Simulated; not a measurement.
We consider rock-salt BaSe, described by PBE0 (PAW).

Run with plane-wave cutoff 460 eV, 8×8×8 k mesh, Fermi–Dirac smearing 0.01 eV, scalar-relativistic PAW data made under PBE.

The cell is scaled about its equilibrium volume:

| V (Å³/atom) | P (GPa) | direct gap at Γ (eV) | smallest gap on the k mesh (eV) |
|---|---|---|---|
| 34.617 | 2.28 | 4.854 | 3.401 |
| 35.276 | 1.41 | 4.761 | 3.436 |
| 36.439 | 0.06 | 4.604 | 3.491 |
| 37.350 | -0.84 | 4.488 | 3.529 |
| 38.261 | -1.63 | 4.378 | 3.562 |

The fundamental gap (3.49 eV at the equilibrium volume, on the SCF mesh) lies elsewhere than Γ–Γ.

Measured, for comparison: band gap 3.42 eV (2 K, zero-point motion not removed, indirect Γ–X, single crystal, as cited; as tabulated in Sobolev et al. (2017), doi:10.1007/s10812-017-0427-1).

Spin–orbit coupling is not included.
